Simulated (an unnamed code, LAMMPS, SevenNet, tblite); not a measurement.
# Ladder of methods for the lattice constant a of CsCl-type TlBr

Reference value: 3.984 Å (measured, temperature not stated, no zero-point or thermal correction; as tabulated in Du and Singh (2010), arXiv:1001.5458).

```csv
level (code),value (Å)
tabulated many-body TlBr_msw.poly (LAMMPS),3.985
GFN2-xTB (tblite),3.831
SevenNet-0,4.052
LDA (unnamed code),?
PBE (unnamed code),4.053
PBE+SOC (unnamed code),?
PBEsol (unnamed code),?
PBE-D3(BJ) (unnamed code),3.983
PBE-D4 (unnamed code),4.130
HSE06 (unnamed code),4.035
PBE0 (unnamed code),4.029
Hartree–Fock (unnamed code),?
```

Task: Complete the blanks.

Result: 
- LDA (unnamed code), value (Å): 3.839
- PBE+SOC (unnamed code), value (Å): 4.042
- PBEsol (unnamed code), value (Å): 3.914
- Hartree–Fock (unnamed code), value (Å): 4.334

Differences against the reference: tabulated many-body TlBr_msw.poly +0.03 %, GFN2-xTB -3.84 %, SevenNet-0 +1.71 %, LDA -3.64 %, PBE +1.73 %, PBE+SOC +1.46 %, PBEsol -1.76 %, PBE-D3(BJ) -0.03 %, PBE-D4 +3.66 %, HSE06 +1.28 %, PBE0 +1.13 %, Hartree–Fock +8.79 %.

The reference's temperature isn't stated, so close values are not ranked against it. Off by more than 1.25 %, or 1.75 % on the side where a correction would as a rule narrow the miss (bounds picked here): Hartree–Fock (+8.79 %), GFN2-xTB (-3.84 %), PBE-D4 (+3.66 %), LDA (-3.64 %), PBEsol (-1.76 %), PBE (+1.73 %), SevenNet-0 (+1.71 %), PBE+SOC (+1.46 %), HSE06 (+1.28 %).

The measured value isn't corrected to a static lattice, so vibrations enter the comparison. A static lattice is as a rule a little smaller than the measured one.  Density-functional levels without +SOC have no spin–orbit coupling. GFN2-xTB: the method was fitted mainly to molecules. GFN2-xTB: the run uses a supercell at the zone centre in place of a k mesh. PBE-D3(BJ), PBE-D4: a distance lies near a switch of the dispersion term, which can move the cell. PBE-D4's cell is larger than plain PBE's, while an added attraction as a rule shrinks a cell, so its miss shouldn't be taken as typical of D4. Hartree–Fock: the method leaves out electron correlation, and with it dispersion, which as a rule makes the cell of such a soft ionic crystal too large. Cutoffs and k meshes differ between the levels. The unnamed code's density-functional and Hartree–Fock values are scalar-relativistic unless marked +SOC, with PAW data made under PBE.

Empirical potentials (tabulated many-body TlBr_msw.poly) are fitted to chosen data: where that held the value shown, agreement is built in, and what lay outside the fit can be far off. Machine-learned potentials (SevenNet-0) are trained on DFT data: a solid inside that data is no test of them.

Differences are worked out from the printed values.
